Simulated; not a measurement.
# BN (triplet): PBE, BLYP, r2SCAN, B97M-V, PBE0, B3LYP over vertical spin and charge gaps, def2-QZVPP

How well do these functionals follow the top wave-function level for BN (triplet) over vertical spin and charge gaps?

Computed with an electronic-structure code, Gaussian basis. Level: def2-QZVPP, all electrons in the functionals.

To be run: PBE, BLYP, r2SCAN, B97M-V, PBE0, B3LYP, at charge 0, triplet; charge 0, singlet; charge 0, quintet; charge 1, doublet; charge 1, quartet.

2 further runs of the same task are left out: 2 set aside as unsound or not needed.

## (1) What is computed

The geometry is a PBE0/def2-TZVP stationary point (not a proven minimum).

2 atoms, charge 0, spin multiplicity 3.

Atoms are counted from 1 here; the program's logs count them from 0.

Bond lengths: B1–N2 1.315 Å.

No dispersion term is added; B97M-V holds VV10 nonlocal correlation. B3LYP takes the VWN-RPA correlation.

The geometry shown and the zero of energy belong to the point charge 0, triplet. The yardstick, UCCSD(T), and other wave-function levels (R restricted, U unrestricted, valence and pair active spaces) come from earlier runs.

## (2) PBE, charge 0, triplet

The input, in.yaml:

```yaml
crystal:
  periodic: [false, false, false]
  atoms:
    - {symbol: B, position_ang: [0.000000, 0.000000, 0.000000]}
    - {symbol: N, position_ang: [0.000000, 0.000000, 1.315453]}
basis:
  gaussian: {orbitals: "def2-QZVPP.json"}
magnetization: {spin_polarized: true, initial_magnetization: 2}
hamiltonian: {xc: {name: PBE}}
output: {orbitals: {seedname: orbitals}}
```

The run is started by

```bash
$ dft run in.yaml --threads 1 --pin off --events-out ev --progress --plain --max-ram 2393MiB
```

Log (excerpt; [...] marks lines left out):

```text
Functional definition: PBE
  name "PBE"
  cite "Perdew, Burke & Ernzerhof, Phys. Rev. Lett. 77, 3865 (1996) doi:10.1103/PhysRevLett.77.3865"
  parent pbe
[...]
364 factors; their error is unknown
[...]
mean field -2159.01668681 eV, -79.3423998062 hartree, gradient 2.6e-5 eV, S^2 2.003959; 5 other end points of the search recorded, 0 dependent functions left out
reference -2159.01672145 eV, -79.3424010794 hartree; 7, 5 occupied and 107, 109 virtual orbitals, 364 factors
Total energy: -2159.01672145 eV, -79.3424010794 hartree
```

Wall time 6 s (1 thread of Arm Neoverse N1, shared host).

From the report: ⟨S²⟩ of the determinant 2.004 (pure triplet: 2.00).

## (3) PBE, charge 0, singlet

in.yaml: that of step 2 with these lines changed.

```diff
@@ -7,3 +7,3 @@
   gaussian: {orbitals: "def2-QZVPP.json"}
-magnetization: {spin_polarized: true, initial_magnetization: 2}
+magnetization: {spin_polarized: true, initial_magnetization: 0}
 hamiltonian: {xc: {name: PBE}}
```

The command is unchanged.

Log (excerpt; [...] marks lines left out):

```text
Functional definition: PBE
  name "PBE"
  cite "Perdew, Burke & Ernzerhof, Phys. Rev. Lett. 77, 3865 (1996) doi:10.1103/PhysRevLett.77.3865"
  parent pbe
[...]
364 factors; their error is unknown
[...]
mean field -2158.86034628 eV, -79.3366543978 hartree, gradient 8.2e-6 eV, S^2 0.906563; 22 other end points of the search recorded, 0 dependent functions left out
reference -2158.86038096 eV, -79.3366556720 hartree; 6, 6 occupied and 108, 108 virtual orbitals, 364 factors
Total energy: -2158.86038096 eV, -79.3366556720 hartree
```

Run time: 25 s. Hardware: 1 thread of Arm Neoverse N1, shared host.

From the report: ⟨S²⟩ of the determinant 0.907 (pure singlet: 0.00). The determinant is far from a pure spin state, so its energy mixes those of several spin states (harmless only where they are near-degenerate, as at dissociation).

From charge 0, triplet: +0.156 eV.

## (4) PBE, charge 0, quintet

in.yaml: that of step 3 with these lines changed.

```diff
@@ -7,3 +7,3 @@
   gaussian: {orbitals: "def2-QZVPP.json"}
-magnetization: {spin_polarized: true, initial_magnetization: 0}
+magnetization: {spin_polarized: true, initial_magnetization: 4}
 hamiltonian: {xc: {name: PBE}}
```

The command is unchanged.

Log (excerpt; [...] marks lines left out):

```text
Functional definition: PBE
  name "PBE"
  cite "Perdew, Burke & Ernzerhof, Phys. Rev. Lett. 77, 3865 (1996) doi:10.1103/PhysRevLett.77.3865"
  parent pbe
[...]
364 factors; their error is unknown
[...]
mean field -2154.07339134 eV, -79.1607370484 hartree, gradient 2.4e-5 eV, S^2 6.003578; 11 other end points of the search recorded, 0 dependent functions left out
reference -2154.07343017 eV, -79.1607384753 hartree; 8, 4 occupied and 106, 110 virtual orbitals, 364 factors
Total energy: -2154.07343017 eV, -79.1607384753 hartree
```

Run time: 8.5 s. Hardware: 1 thread of Arm Neoverse N1, shared host.

From the report: ⟨S²⟩ of the determinant 6.004 (pure quintet: 6.00).

From charge 0, triplet: +4.943 eV.

## (5) PBE, charge 1, doublet

in.yaml: that of step 4 with these lines changed.

```diff
@@ -7,3 +7,4 @@
   gaussian: {orbitals: "def2-QZVPP.json"}
-magnetization: {spin_polarized: true, initial_magnetization: 4}
+total_charge: 1
+magnetization: {spin_polarized: true, initial_magnetization: 1}
 hamiltonian: {xc: {name: PBE}}
```

The command is unchanged.

Log (excerpt; [...] marks lines left out):

```text
Functional definition: PBE
  name "PBE"
  cite "Perdew, Burke & Ernzerhof, Phys. Rev. Lett. 77, 3865 (1996) doi:10.1103/PhysRevLett.77.3865"
  parent pbe
[...]
364 factors; their error is unknown
[...]
mean field -2147.05341538 eV, -78.9027576900 hartree, gradient 1.5e-5 eV, S^2 1.319878; 16 other end points of the search recorded, 0 dependent functions left out
reference -2147.05344586 eV, -78.9027588101 hartree; 6, 5 occupied and 108, 109 virtual orbitals, 364 factors
Total energy: -2147.05344586 eV, -78.9027588101 hartree
```

It took 17 s on 1 thread of Arm Neoverse N1, shared host.

From the report: ⟨S²⟩ of the determinant 1.320 (pure doublet: 0.75). The determinant is far from a pure spin state, so its energy mixes those of several spin states (harmless only where they are near-degenerate, as at dissociation).

From charge 0, triplet: +11.963 eV.

## (6) PBE, charge 1, quartet

in.yaml: that of step 5 with these lines changed.

```diff
@@ -8,3 +8,3 @@
 total_charge: 1
-magnetization: {spin_polarized: true, initial_magnetization: 1}
+magnetization: {spin_polarized: true, initial_magnetization: 3}
 hamiltonian: {xc: {name: PBE}}
```

Same command.

Log (excerpt; [...] marks lines left out):

```text
Functional definition: PBE
  name "PBE"
  cite "Perdew, Burke & Ernzerhof, Phys. Rev. Lett. 77, 3865 (1996) doi:10.1103/PhysRevLett.77.3865"
  parent pbe
[...]
364 factors; their error is unknown
[...]
mean field -2147.22470252 eV, -78.9090523764 hartree, gradient 4.9e-6 eV, S^2 3.752269; 4 other end points of the search recorded, 0 dependent functions left out
reference -2147.22473725 eV, -78.9090536527 hartree; 7, 4 occupied and 107, 110 virtual orbitals, 364 factors
Total energy: -2147.22473725 eV, -78.9090536527 hartree
```

Wall time 4.4 s (1 thread of Arm Neoverse N1, shared host).

From the report: ⟨S²⟩ of the determinant 3.752 (pure quartet: 3.75).

From charge 0, triplet: +11.792 eV.

## (7) BLYP, charge 0, triplet

The input, in.yaml:

```yaml
crystal:
  periodic: [false, false, false]
  atoms:
    - {symbol: B, position_ang: [0.000000, 0.000000, 0.000000]}
    - {symbol: N, position_ang: [0.000000, 0.000000, 1.315453]}
basis:
  gaussian: {orbitals: "def2-QZVPP.json"}
magnetization: {spin_polarized: true, initial_magnetization: 2}
hamiltonian: {xc: {name: BLYP}}
```

Same command.

Log (excerpt; [...] marks lines left out):

```text
Functional definition: BLYP
  name "BLYP"
  cite "Becke, Phys. Rev. A 38, 3098 (1988) doi:10.1103/PhysRevA.38.3098"
  cite "Lee, Yang & Parr, Phys. Rev. B 37, 785 (1988) doi:10.1103/PhysRevB.37.785"
[...]
364 factors; their error is unknown
[...]
mean field -2161.52652582 eV, -79.4346346887 hartree, gradient 1.5e-5 eV, S^2 2.002830; 10 other end points of the search recorded, 0 dependent functions left out
reference -2161.52676781 eV, -79.4346435816 hartree; 7, 5 occupied and 107, 109 virtual orbitals, 364 factors
Total energy: -2161.52676781 eV, -79.4346435816 hartree
```

Wall time 9.5 s (1 thread of Arm Neoverse N1, shared host).

From the report: ⟨S²⟩ of the determinant 2.003 (pure triplet: 2.00).

## (8) BLYP, charge 0, singlet

in.yaml: that of step 7 with these lines changed.

```diff
@@ -7,3 +7,3 @@
   gaussian: {orbitals: "def2-QZVPP.json"}
-magnetization: {spin_polarized: true, initial_magnetization: 2}
+magnetization: {spin_polarized: true, initial_magnetization: 0}
 hamiltonian: {xc: {name: BLYP}}
```

Same command.

Log (excerpt; [...] marks lines left out):

```text
Functional definition: BLYP
  name "BLYP"
  cite "Becke, Phys. Rev. A 38, 3098 (1988) doi:10.1103/PhysRevA.38.3098"
  cite "Lee, Yang & Parr, Phys. Rev. B 37, 785 (1988) doi:10.1103/PhysRevB.37.785"
[...]
364 factors; their error is unknown
[...]
mean field -2161.39598477 eV, -79.4298373935 hartree, gradient 8.5e-6 eV, S^2 0.906649; 22 other end points of the search recorded, 0 dependent functions left out
reference -2161.39622850 eV, -79.4298463505 hartree; 6, 6 occupied and 108, 108 virtual orbitals, 364 factors
Total energy: -2161.39622850 eV, -79.4298463505 hartree
```

Wall time 27 s (1 thread of Arm Neoverse N1, shared host).

From the report: ⟨S²⟩ of the determinant 0.907 (pure singlet: 0.00). The determinant is far from a pure spin state, so its energy mixes those of several spin states (harmless only where they are near-degenerate, as at dissociation).

From charge 0, triplet: +0.131 eV.

## (9) BLYP, charge 0, quintet

in.yaml: that of step 8 with these lines changed.

```diff
@@ -7,3 +7,3 @@
   gaussian: {orbitals: "def2-QZVPP.json"}
-magnetization: {spin_polarized: true, initial_magnetization: 0}
+magnetization: {spin_polarized: true, initial_magnetization: 4}
 hamiltonian: {xc: {name: BLYP}}
```

The command is unchanged.

Log (excerpt; [...] marks lines left out):

```text
Functional definition: BLYP
  name "BLYP"
  cite "Becke, Phys. Rev. A 38, 3098 (1988) doi:10.1103/PhysRevA.38.3098"
  cite "Lee, Yang & Parr, Phys. Rev. B 37, 785 (1988) doi:10.1103/PhysRevB.37.785"
[...]
364 factors; their error is unknown
[...]
mean field -2156.39268390 eV, -79.2459694778 hartree, gradient 2.9e-5 eV, S^2 6.003463; 11 other end points of the search recorded, 0 dependent functions left out
reference -2156.39292926 eV, -79.2459784946 hartree; 8, 4 occupied and 106, 110 virtual orbitals, 364 factors
Total energy: -2156.39292926 eV, -79.2459784946 hartree
```

Wall time 11 s (1 thread of Arm Neoverse N1, shared host).

From the report: ⟨S²⟩ of the determinant 6.003 (pure quintet: 6.00).

From charge 0, triplet: +5.134 eV.

## (10) BLYP, charge 1, doublet

in.yaml: that of step 9 with these lines changed.

```diff
@@ -7,3 +7,4 @@
   gaussian: {orbitals: "def2-QZVPP.json"}
-magnetization: {spin_polarized: true, initial_magnetization: 4}
+total_charge: 1
+magnetization: {spin_polarized: true, initial_magnetization: 1}
 hamiltonian: {xc: {name: BLYP}}
```

The command is unchanged.

Log (excerpt; [...] marks lines left out):

```text
Functional definition: BLYP
  name "BLYP"
  cite "Becke, Phys. Rev. A 38, 3098 (1988) doi:10.1103/PhysRevA.38.3098"
  cite "Lee, Yang & Parr, Phys. Rev. B 37, 785 (1988) doi:10.1103/PhysRevB.37.785"
[...]
364 factors; their error is unknown
[...]
mean field -2149.69210901 eV, -78.9997278926 hartree, gradient 1.8e-5 eV, S^2 1.322147; 18 other end points of the search recorded, 0 dependent functions left out
reference -2149.69233731 eV, -78.9997362824 hartree; 6, 5 occupied and 108, 109 virtual orbitals, 364 factors
Total energy: -2149.69233731 eV, -78.9997362824 hartree
```

It took 19 s on 1 thread of Arm Neoverse N1, shared host.

From the report: ⟨S²⟩ of the determinant 1.322 (pure doublet: 0.75). The determinant is far from a pure spin state, so its energy mixes those of several spin states (harmless only where they are near-degenerate, as at dissociation).

From charge 0, triplet: +11.834 eV.

## (11) BLYP, charge 1, quartet

in.yaml: that of step 10 with these lines changed.

```diff
@@ -8,3 +8,3 @@
 total_charge: 1
-magnetization: {spin_polarized: true, initial_magnetization: 1}
+magnetization: {spin_polarized: true, initial_magnetization: 3}
 hamiltonian: {xc: {name: BLYP}}
```

Same command.

Log (excerpt; [...] marks lines left out):

```text
Functional definition: BLYP
  name "BLYP"
  cite "Becke, Phys. Rev. A 38, 3098 (1988) doi:10.1103/PhysRevA.38.3098"
  cite "Lee, Yang & Parr, Phys. Rev. B 37, 785 (1988) doi:10.1103/PhysRevB.37.785"
[...]
364 factors; their error is unknown
[...]
mean field -2149.78049420 eV, -79.0029759884 hartree, gradient 2.3e-5 eV, S^2 3.752205; 4 other end points of the search recorded, 0 dependent functions left out
reference -2149.78073064 eV, -79.0029846773 hartree; 7, 4 occupied and 107, 110 virtual orbitals, 364 factors
Total energy: -2149.78073064 eV, -79.0029846773 hartree
```

It took 5.5 s on 1 thread of Arm Neoverse N1, shared host.

From the report: ⟨S²⟩ of the determinant 3.752 (pure quartet: 3.75).

From charge 0, triplet: +11.746 eV.

## (12) r2SCAN, charge 0, triplet

The input, in.yaml:

```yaml
crystal:
  periodic: [false, false, false]
  atoms:
    - {symbol: B, position_ang: [0.000000, 0.000000, 0.000000]}
    - {symbol: N, position_ang: [0.000000, 0.000000, 1.315453]}
basis:
  gaussian: {orbitals: "def2-QZVPP.json"}
magnetization: {spin_polarized: true, initial_magnetization: 2}
hamiltonian: {xc: {name: r2SCAN}}
```

Launched as before.

Log (excerpt; [...] marks lines left out):

```text
Functional definition: r2SCAN
  name "r2SCAN"
  cite "Furness, Kaplan, Ning, Perdew & Sun, J. Phys. Chem. Lett. 11, 8208 (2020) doi:10.1021/acs.jpclett.0c02405"
  cite "Furness, Kaplan, Ning, Perdew & Sun, J. Phys. Chem. Lett. 11, 9248 (2020) doi:10.1021/acs.jpclett.0c03077"
  parent r2scan
[...]
364 factors; their error is unknown
[...]
mean field -2160.64260740 eV, -79.4021512858 hartree, gradient 1.5e-5 eV, S^2 2.007531; 2 other end points of the search recorded, 0 dependent functions left out
reference -2160.64262041 eV, -79.4021517639 hartree; 7, 5 occupied and 107, 109 virtual orbitals, 364 factors
Total energy: -2160.64262041 eV, -79.4021517639 hartree
```

It took 6.5 s on 1 thread of Arm Neoverse N1, shared host.

From the report: ⟨S²⟩ of the determinant 2.008 (pure triplet: 2.00).

## (13) r2SCAN, charge 0, singlet

in.yaml: that of step 12 with these lines changed.

```diff
@@ -7,3 +7,3 @@
   gaussian: {orbitals: "def2-QZVPP.json"}
-magnetization: {spin_polarized: true, initial_magnetization: 2}
+magnetization: {spin_polarized: true, initial_magnetization: 0}
 hamiltonian: {xc: {name: r2SCAN}}
```

Same command.

Log (excerpt; [...] marks lines left out):

```text
Functional definition: r2SCAN
  name "r2SCAN"
  cite "Furness, Kaplan, Ning, Perdew & Sun, J. Phys. Chem. Lett. 11, 8208 (2020) doi:10.1021/acs.jpclett.0c02405"
  cite "Furness, Kaplan, Ning, Perdew & Sun, J. Phys. Chem. Lett. 11, 9248 (2020) doi:10.1021/acs.jpclett.0c03077"
  parent r2scan
[...]
364 factors; their error is unknown
[...]
mean field -2160.49440692 eV, -79.3967050186 hartree, gradient 1.4e-6 eV, S^2 1.026382; 18 other end points of the search recorded, 0 dependent functions left out
reference -2160.49441983 eV, -79.3967054929 hartree; 6, 6 occupied and 108, 108 virtual orbitals, 364 factors
Total energy: -2160.49441983 eV, -79.3967054929 hartree
```

It took 46 s on 1 thread of Arm Neoverse N1, shared host.

From the report: ⟨S²⟩ of the determinant 1.026 (pure singlet: 0.00). The determinant is far from a pure spin state, so its energy mixes those of several spin states (harmless only where they are near-degenerate, as at dissociation).

From charge 0, triplet: +0.148 eV.

## (14) r2SCAN, charge 0, quintet

in.yaml: that of step 13 with these lines changed.

```diff
@@ -7,3 +7,3 @@
   gaussian: {orbitals: "def2-QZVPP.json"}
-magnetization: {spin_polarized: true, initial_magnetization: 0}
+magnetization: {spin_polarized: true, initial_magnetization: 4}
 hamiltonian: {xc: {name: r2SCAN}}
```

Launched as before.

Log (excerpt; [...] marks lines left out):

```text
Functional definition: r2SCAN
  name "r2SCAN"
  cite "Furness, Kaplan, Ning, Perdew & Sun, J. Phys. Chem. Lett. 11, 8208 (2020) doi:10.1021/acs.jpclett.0c02405"
  cite "Furness, Kaplan, Ning, Perdew & Sun, J. Phys. Chem. Lett. 11, 9248 (2020) doi:10.1021/acs.jpclett.0c03077"
  parent r2scan
[...]
364 factors; their error is unknown
[...]
mean field -2155.95735548 eV, -79.2299714535 hartree, gradient 3.7e-5 eV, S^2 6.006679; 4 other end points of the search recorded, 0 dependent functions left out
reference -2155.95737153 eV, -79.2299720434 hartree; 8, 4 occupied and 106, 110 virtual orbitals, 364 factors
Total energy: -2155.95737153 eV, -79.2299720434 hartree
```

It took 9 s on 1 thread of Arm Neoverse N1, shared host.

From the report: ⟨S²⟩ of the determinant 6.007 (pure quintet: 6.00).

From charge 0, triplet: +4.685 eV.

## (15) r2SCAN, charge 1, doublet

in.yaml: that of step 14 with these lines changed.

```diff
@@ -7,3 +7,4 @@
   gaussian: {orbitals: "def2-QZVPP.json"}
-magnetization: {spin_polarized: true, initial_magnetization: 4}
+total_charge: 1
+magnetization: {spin_polarized: true, initial_magnetization: 1}
 hamiltonian: {xc: {name: r2SCAN}}
```

Launched as before.

Log (excerpt; [...] marks lines left out):

```text
Functional definition: r2SCAN
  name "r2SCAN"
  cite "Furness, Kaplan, Ning, Perdew & Sun, J. Phys. Chem. Lett. 11, 8208 (2020) doi:10.1021/acs.jpclett.0c02405"
  cite "Furness, Kaplan, Ning, Perdew & Sun, J. Phys. Chem. Lett. 11, 9248 (2020) doi:10.1021/acs.jpclett.0c03077"
  parent r2scan
[...]
364 factors; their error is unknown
[...]
mean field -2148.66323217 eV, -78.9619173658 hartree, gradient 8.9e-6 eV, S^2 1.683093; 14 other end points of the search recorded, 0 dependent functions left out
reference -2148.66324192 eV, -78.9619177244 hartree; 6, 5 occupied and 108, 109 virtual orbitals, 364 factors
Total energy: -2148.66324192 eV, -78.9619177244 hartree
```

Wall time 46 s (1 thread of Arm Neoverse N1, shared host).

From the report: ⟨S²⟩ of the determinant 1.683 (pure doublet: 0.75). The determinant is far from a pure spin state, so its energy mixes those of several spin states (harmless only where they are near-degenerate, as at dissociation).

From charge 0, triplet: +11.979 eV.

## (16) r2SCAN, charge 1, quartet

in.yaml: that of step 15 with these lines changed.

```diff
@@ -8,3 +8,3 @@
 total_charge: 1
-magnetization: {spin_polarized: true, initial_magnetization: 1}
+magnetization: {spin_polarized: true, initial_magnetization: 3}
 hamiltonian: {xc: {name: r2SCAN}}
```

Same command.

Log (excerpt; [...] marks lines left out):

```text
Functional definition: r2SCAN
  name "r2SCAN"
  cite "Furness, Kaplan, Ning, Perdew & Sun, J. Phys. Chem. Lett. 11, 8208 (2020) doi:10.1021/acs.jpclett.0c02405"
  cite "Furness, Kaplan, Ning, Perdew & Sun, J. Phys. Chem. Lett. 11, 9248 (2020) doi:10.1021/acs.jpclett.0c03077"
  parent r2scan
[...]
364 factors; their error is unknown
[...]
mean field -2149.01917327 eV, -78.9749979602 hartree, gradient 1.2e-5 eV, S^2 3.754266; 1 other end points of the search recorded, 0 dependent functions left out
reference -2149.01918347 eV, -78.9749983350 hartree; 7, 4 occupied and 107, 110 virtual orbitals, 364 factors
Total energy: -2149.01918347 eV, -78.9749983350 hartree
```

Wall time 8 s (1 thread of Arm Neoverse N1, shared host).

From the report: ⟨S²⟩ of the determinant 3.754 (pure quartet: 3.75).

From charge 0, triplet: +11.623 eV.

## (17) B97M-V, charge 0, triplet

The input, in.yaml:

```yaml
crystal:
  periodic: [false, false, false]
  atoms:
    - {symbol: B, position_ang: [0.000000, 0.000000, 0.000000]}
    - {symbol: N, position_ang: [0.000000, 0.000000, 1.315453]}
basis:
  gaussian: {orbitals: "def2-QZVPP.json"}
magnetization: {spin_polarized: true, initial_magnetization: 2}
hamiltonian: {xc: {name: B97M-V}}
```

Same command.

Log (excerpt; [...] marks lines left out):

```text
Functional definition: B97M-V
  name "B97M-V"
  cite "Mardirossian & Head-Gordon, J. Chem. Phys. 142, 074111 (2015) doi:10.1063/1.4907719"
  cite "Becke, J. Chem. Phys. 107, 8554 (1997) doi:10.1063/1.475007"
  cite "Vydrov & Van Voorhis, J. Chem. Phys. 133, 244103 (2010) doi:10.1063/1.3521275"
  # Of w^i u^j: cxij and so on, Table III.
[...]
  gx(w, u) = cx00 + cx01*u + cx02*u^2 + (cx10 + cx11*u)*w
[...]
  gos(w, u) = cos00 + cos01*u + cos03*u^3 + cos10*w + cos32*w^3*u^2
[...]
      + integral(e_c_pw_mod_opposite_spin*gos(b97_w_opposite, b97_u_opposite)) + vv10(b, c)
364 factors; their error is unknown
[...]
mean field -2161.87020590 eV, -79.4472646986 hartree, gradient 7.0e-6 eV, S^2 2.006364; 2 other end points of the search recorded, 0 dependent functions left out
reference -2161.87025551 eV, -79.4472665216 hartree; 7, 5 occupied and 107, 109 virtual orbitals, 364 factors
Total energy: -2161.87025551 eV, -79.4472665216 hartree
```

Run time: 11 s. Hardware: 1 thread of Arm Neoverse N1, shared host.

From the report: ⟨S²⟩ of the determinant 2.006 (pure triplet: 2.00).

## (18) B97M-V, charge 0, singlet

in.yaml: that of step 17 with these lines changed.

```diff
@@ -7,3 +7,3 @@
   gaussian: {orbitals: "def2-QZVPP.json"}
-magnetization: {spin_polarized: true, initial_magnetization: 2}
+magnetization: {spin_polarized: true, initial_magnetization: 0}
 hamiltonian: {xc: {name: B97M-V}}
```

Same command.

Log (excerpt; [...] marks lines left out):

```text
Functional definition: B97M-V
  name "B97M-V"
  cite "Mardirossian & Head-Gordon, J. Chem. Phys. 142, 074111 (2015) doi:10.1063/1.4907719"
  cite "Becke, J. Chem. Phys. 107, 8554 (1997) doi:10.1063/1.475007"
  cite "Vydrov & Van Voorhis, J. Chem. Phys. 133, 244103 (2010) doi:10.1063/1.3521275"
  # Of w^i u^j: cxij and so on, Table III.
[...]
  gx(w, u) = cx00 + cx01*u + cx02*u^2 + (cx10 + cx11*u)*w
[...]
  gos(w, u) = cos00 + cos01*u + cos03*u^3 + cos10*w + cos32*w^3*u^2
[...]
      + integral(e_c_pw_mod_opposite_spin*gos(b97_w_opposite, b97_u_opposite)) + vv10(b, c)
364 factors; their error is unknown
[...]
mean field -2161.63681522 eV, -79.4386877493 hartree, gradient 4.4e-6 eV, S^2 1.019991; 17 other end points of the search recorded, 0 dependent functions left out
reference -2161.63686394 eV, -79.4386895398 hartree; 6, 6 occupied and 108, 108 virtual orbitals, 364 factors
Total energy: -2161.63686394 eV, -79.4386895398 hartree
```

Wall time 60 s (1 thread of Arm Neoverse N1, shared host).

From the report: ⟨S²⟩ of the determinant 1.020 (pure singlet: 0.00). The determinant is far from a pure spin state, so its energy mixes those of several spin states (harmless only where they are near-degenerate, as at dissociation).

From charge 0, triplet: +0.233 eV.

(Continued in part 2 of 2.)
